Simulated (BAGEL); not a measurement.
# C2H7N (dimethylamine), step by step

Wanted: the energy (HF/6-31G*), then the energy (CASPT2(2,2)/6-31G*) of C2H7N (dimethylamine). 

Program for the calculation: BAGEL 1.2.2.

6 further runs of the same task are left out: 2 that didn't finish, 4 set aside as unsound or not needed.

**What was measured.**

NIST CCCBDB quotes, for the gas: dipole moment 1.03 D.

The results are compared with them further down.

**1. The structure to begin with**

C2H7N: 10 atoms, total charge 0, spin state singlet. SMILES: `CNC`. The shape is that of a PBE0-D4/def2-TZVP optimisation.

Bond lengths: C1–N2 1.445 Å, N2–C3 1.445 Å, C1–H4 1.092 Å, C1–H5 1.094 Å, C1–H6 1.104 Å, N2–H7 1.011 Å, C3–H8 1.094 Å, C3–H9 1.092 Å, C3–H10 1.104 Å. Some angles: C1–N2–C3 112.8°, C1–N2–H7 109.8°, C3–N2–H7 109.8°, N2–C1–H4 110.0°, N2–C1–H5 109.4°, N2–C1–H6 114.0°, N2–C3–H8 109.4°, N2–C3–H9 110.0°, N2–C3–H10 114.0°, H4–C1–H5 107.5°.

**2. The energy at HF/6-31G(d) (density fitting with tzvpp-jkfit, spherical functions) (run 1)**

The input, input.json:

```json
{ "bagel": [

{
  "title": "molecule",
  "basis": "6-31gs.json",
  "df_basis": "tzvpp-jkfit",
  "angstrom": true,
  "geometry": [
    { "atom": "C", "xyz": [      -0.856700,       0.407300,      -0.748800 ] },
    { "atom": "N", "xyz": [      -0.459900,      -0.174400,       0.512500 ] },
    { "atom": "C", "xyz": [       0.945800,      -0.503900,       0.558500 ] },
    { "atom": "H", "xyz": [      -1.910600,       0.690500,      -0.714000 ] },
    { "atom": "H", "xyz": [      -0.740700,      -0.334800,      -1.544500 ] },
    { "atom": "H", "xyz": [      -0.268400,       1.295100,      -1.038900 ] },
    { "atom": "H", "xyz": [      -0.689100,       0.456900,       1.268600 ] },
    { "atom": "H", "xyz": [       1.158300,      -1.294800,      -0.167100 ] },
    { "atom": "H", "xyz": [       1.207400,      -0.885700,       1.547500 ] },
    { "atom": "H", "xyz": [       1.613700,       0.343700,       0.326200 ] }
  ]
},

{
  "title": "hf"
},

{
  "title": "print",
  "file": "orbitals.molden",
  "orbitals": true
}

]}
```

The basis set 6-31G* is read from a file made from the Basis Set Exchange's data (not shown).

On the command line:

```bash
$ BAGEL_NUM_THREADS=1 BAGEL input.json > input.out
```

Output:

```text
* using 1 threads per process

  ===============================================================
  ===============================================================

  *** Geometry ***

  { "atom" : "C", "xyz" : [     -1.618928,      0.769685,     -1.415027 ] },
  { "atom" : "N", "xyz" : [     -0.869085,     -0.329568,      0.968485 ] },
  { "atom" : "C", "xyz" : [      1.787303,     -0.952233,      1.055412 ] },
  { "atom" : "H", "xyz" : [     -3.610511,      1.304856,     -1.349264 ] },
  { "atom" : "H", "xyz" : [     -1.399720,     -0.632680,     -2.918682 ] },
  { "atom" : "H", "xyz" : [     -0.507202,      2.447384,     -1.963236 ] },
  { "atom" : "H", "xyz" : [     -1.302210,      0.863416,      2.397307 ] },
  { "atom" : "H", "xyz" : [      2.188870,     -2.446817,     -0.315773 ] },
  { "atom" : "H", "xyz" : [      2.281655,     -1.673730,      2.924351 ] },
  { "atom" : "H", "xyz" : [      3.049451,      0.649499,      0.616429 ] },

  Number of auxiliary basis functions:      353

  Since a DF basis is specified, we compute 2- and 3-index integrals:
    o Being stored without compression. Storage requirement is 0.009 GB

  Number of basis functions:       56
  Number of electrons      :       26

    * METHOD: MOLECULE                             0.07

  *** RHF ***

  === Nuclear Repulsion ===
    84.5200591769

      * DIIS with orbital gradients will be used.

  === RHF iteration (6-31gs.json) ===
      0       -134.11149135          0.02315637           0.01
      1       -134.21023084          0.01085482           0.01
      2       -134.23614817          0.00236905           0.01
      3       -134.23751347          0.00032553           0.01
      4       -134.23754728          0.00009277           0.01
      5       -134.23755145          0.00002335           0.01
      6       -134.23755191          0.00000667           0.01
      7       -134.23755195          0.00000179           0.01
      8       -134.23755195          0.00000032           0.01
      9       -134.23755196          0.00000013           0.01
     10       -134.23755196          0.00000005           0.01
     11       -134.23755196          0.00000001           0.01
     12       -134.23755196          0.00000000           0.01
    * SCF iteration converged.

    * Permanent dipole moment:
           (   -0.193697,    -0.402660,    -0.013544) a.u.

    * METHOD: HF                                   0.19

    * METHOD: PRINT                                0.00

  ===============================================================
```

Run time: 0.54 s. Hardware: 1 thread of Intel Xeon 6975P-C (Granite Rapids), shared host; peak memory 0.24 GiB.

**3. The energy at CASPT2(2,2)/6-31G(d) (density fitting with tzvpp-jkfit, spherical functions, frozen virtual 2, 2 states averaged) (run 2)**

The input, job.json:

```json
{ "bagel": [

{
  "title": "molecule",
  "basis": "6-31gs.json",
  "df_basis": "tzvpp-jkfit",
  "angstrom": true,
  "geometry": [
    { "atom": "C", "xyz": [   -0.856700,    0.407300,   -0.748800 ] },
    { "atom": "N", "xyz": [   -0.459900,   -0.174400,    0.512500 ] },
    { "atom": "C", "xyz": [    0.945800,   -0.503900,    0.558500 ] },
    { "atom": "H", "xyz": [   -1.910600,    0.690500,   -0.714000 ] },
    { "atom": "H", "xyz": [   -0.740700,   -0.334800,   -1.544500 ] },
    { "atom": "H", "xyz": [   -0.268400,    1.295100,   -1.038900 ] },
    { "atom": "H", "xyz": [   -0.689100,    0.456900,    1.268600 ] },
    { "atom": "H", "xyz": [    1.158300,   -1.294800,   -0.167100 ] },
    { "atom": "H", "xyz": [    1.207400,   -0.885700,    1.547500 ] },
    { "atom": "H", "xyz": [    1.613700,    0.343700,    0.326200 ] }
  ]
},
{ "title": "hf" },
{ "title": "casscf", "nstate": 2, "nact": 2, "nclosed": 12, "active": [12, 17], "maxiter": 200, "natocc": true },
{ "title": "print", "file": "orbitals.molden", "orbitals": true },
{ "title": "smith", "method": "caspt2", "ms": true, "xms": true, "sssr": false, "shift": 0.2, "nfrozenvirt": 2, "ncore": 3 }

]}
```

The basis set 6-31G* is read from a file made from the Basis Set Exchange's data (not shown).

On the command line:

```bash
$ BAGEL_NUM_THREADS=1 BAGEL job.json > job.out
```

Output:

```text
* using 1 threads per process

  ===============================================================
  ===============================================================

  *** Geometry ***

  { "atom" : "C", "xyz" : [     -1.618928,      0.769685,     -1.415027 ] },
  { "atom" : "N", "xyz" : [     -0.869085,     -0.329568,      0.968485 ] },
  { "atom" : "C", "xyz" : [      1.787303,     -0.952233,      1.055412 ] },
[... 6 lines of this table left out ...]
  { "atom" : "H", "xyz" : [      3.049451,      0.649499,      0.616429 ] },

  Number of auxiliary basis functions:      353

  Since a DF basis is specified, we compute 2- and 3-index integrals:
    o Being stored without compression. Storage requirement is 0.009 GB

  Number of basis functions:       56
  Number of electrons      :       26

    * METHOD: MOLECULE                             0.07

  *** RHF ***

[... 11 lines left out ...]
    * SCF iteration converged.
[... 1 line left out ...]
    * Permanent dipole moment:
[... 27 lines left out ...]
    * Second-order optimization converged. *
[... 12 lines left out ...]
     * ci vector, state   0, <S^2> = 0.0000
[... 2 lines left out ...]
     * ci vector, state   1, <S^2> = 0.0000
[... 38 lines left out ...]
    * Zeroth order energy : state  0       -0.6183554180
    * Zeroth order energy : state  1       -0.1231328928
[... 3 lines left out ...]
      ---- iteration ----

        0    -0.40177441     0.00160244      0.05
        1    -0.40185656     0.00004372      0.05
        2    -0.40185664     0.00000147      0.05
[... 5 lines of this table left out ...]
        3    -0.40066279     0.00000044      0.05

      -------------------

    * CASPT2 energy : state  0     -134.6537703111
        w/o shift correction       -134.6284220341
        reference weight              0.8875151062

    * CASPT2 energy : state  1     -134.3733016568
        w/o shift correction       -134.3457916713
        reference weight              0.8790822942

    * MS-CASPT2 Heff
           -134.6537703111        0.0032043582
              0.0032043582     -134.3733016568

    * MS-CASPT2 rotation matrix
             -0.9999347579       -0.0114227775
              0.0114227775       -0.9999347579

    * XMS-CASPT2 rotation matrix
              0.9999529478       -0.0097006288
              0.0097006288        0.9999529478

    * MS-CASPT2 energy : state  0     -134.6538069162
    * MS-CASPT2 energy : state  1     -134.3732650518

    * METHOD: SMITH                                0.56

  ===============================================================
```

Wall time 1.9 s (1 thread of Intel Xeon 6975P-C (Granite Rapids), shared host); peak memory 0.24 GiB.

**4. What came out**

| quantity | value |
| --- | --- |
| run 1, HF/6-31G*: total energy | -134.23755 Eh |
| run 1, HF/6-31G*: dipole moment | 1.14 D |
| run 1, HF/6-31G*: HOMO energy | -9.87 eV |
| run 1, HF/6-31G*: LUMO energy | 6.23 eV |
| run 1, HF/6-31G*: HOMO–LUMO gap | 16.10 eV |
| run 2, CASPT2(2,2)/6-31G*: energy of the lowest of 2 roots | -134.65381 Eh |
| run 2, CASPT2(2,2)/6-31G*: lowest excitation energy within this active space | 7.63 eV |

What this shows: At HF/6-31G*: The measured dipole moment is 1.03 D (NIST CCCBDB); the computed value is 0.11 D (10 %) too high. The orbitals (run 2, CASPT2(2,2)/6-31G*) are averaged over several states, so each root lies above its own optimum (it can stand above Hartree-Fock), and forces and dipoles share that bias. The basis has no diffuse functions, so Rydberg states are missing or pushed up, and the true lowest state may lie lower.
